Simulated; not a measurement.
# AlNi, first-principles data

AlNi:
```
CELL_PARAMETERS angstrom
      2.83263     0.00000     0.00000
      0.00000     2.83263     0.00000
      0.00000     0.00000     2.83263
ATOMIC_POSITIONS crystal
  Al 0.50000 0.50000 0.50000
  Ni 0.00000 0.00000 0.00000
```

Space group Pm-3m (No. 221), CsCl type; conventional cell a = b = c = 2.8326 Å, α = β = γ = 90.00°.

Method: plane-wave PAW LDA. Structure relaxed to zero pressure with the same functional. Other levels are named where they apply.

### Cell and energy

```json
{
 "volume_per_atom": "11.36 Å³",
 "density": "6.26 g/cm³",
 "Formation energy from the elements (no fitted shifts)": "-68 kJ/mol of atoms"
}
```

### Electronic structure

```json
{
 "electronic_character": "metallic (no gap)",
 "Density of states at the Fermi level": "0.39 states/eV per atom (mean over ±0.08 eV)"
}
```

### Mechanics

```json
{
  "Bulk modulus (Birch–Murnaghan fit)": "186 GPa",
  "Pressure derivative B′": "4.3",
  "Elastic constants (relaxed ions, GPa)": "C11 = 241, C12 = 158, C44 = 133",
  "mechanical_stability": "stable (all eigenvalues of C positive)",
  "hill_bulk_and_shear_moduli": "186 and 83.6 GPa",
  "Young's modulus": "218 GPa",
  "Poisson's ratio": "0.30",
  "debye_temperature_from_the_elastic_constants": "541 K"
}
```

### Phonons

```json
{
 "highest_zone_centre_frequency": "9.22 THz",
 "zone_centre_stability": "no imaginary mode at Γ"
}
```

Measured values beside these (the calculation is for a static lattice, so differences also hold thermal and zero-point effects unless the basis says static lattice):

| quantity | measured | LDA | basis and source |
|---|---|---|---|
| a (Å) | 2.882 | 2.833 | static lattice; 0 K; as given in H. Levämäki, M. P. J. Punkkinen, K. Kokko et al., Physical Review B (2014), arXiv:1402.3671 |
| B₀ (GPa) | 156 | 186 | room temperature; as given in arXiv:1910.09660 |
| ΔH_f (eV/atom) | -0.64 | -0.70 | room temperature; 298 K; as given in Amanda Wang, Ryan Kingsbury, Matthew McDermott et al., Scientific Reports (2021), doi:10.1038/s41598-021-94550-5 |

The LDA relaxation kept the symmetry of its start. The run is not spin-polarised. As this level gives no gap, shear constants depend on the k-mesh and smearing (Fermi–Dirac, 0.1 eV here). As this level gives no gap, phonon frequencies hold no LO–TO term and depend on the k-mesh and smearing (Fermi–Dirac, 0.1 eV here). The references are the lowest solids computed at this level, not always the standard phases.

Potentials: the later of the program's two PAW sets.
